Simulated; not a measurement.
System: fcc Pd. Method: r²SCAN (PAW).

Settings: plane-wave cutoff 600 eV, 28×28×28 k mesh, Fermi–Dirac smearing 0.041 eV (set by the program), scalar-relativistic PAW data made under PBE.

Computed at the level's own relaxed cell.

```xyz
1
Lattice="0.0000 1.9542 1.9542 1.9542 0.0000 1.9542 1.9542 1.9542 0.0000" Properties=species:S:1:pos:R:3 pbc="T T T"
Pd     0.0000     0.0000     0.0000
```

Task: Give the elastic tensor (Voigt notation, GPa, ions relaxed, in the Cartesian axes of the cell as printed).

Result: 
```
  212.6   170.4   170.4     0.0     0.0     0.0
  170.4   212.6   170.4     0.0     0.0     0.0
  170.4   170.4   212.6     0.0     0.0     0.0
    0.0     0.0     0.0    60.1     0.0     0.0
    0.0     0.0     0.0     0.0    60.1     0.0
    0.0     0.0     0.0     0.0     0.0    60.1
```

Measured, for comparison: elastic constant C11 234 GPa, elastic constant C12 176 GPa, elastic constant C44 71.2 GPa (0 K, extrapolated to 0 K; zero-point effects included; as tabulated in Malica and Corso (2021), arXiv:2109.00459). Computed (rounded) less measured: elastic constant C11 -9 %, elastic constant C12 -3 %, elastic constant C44 -16 %.
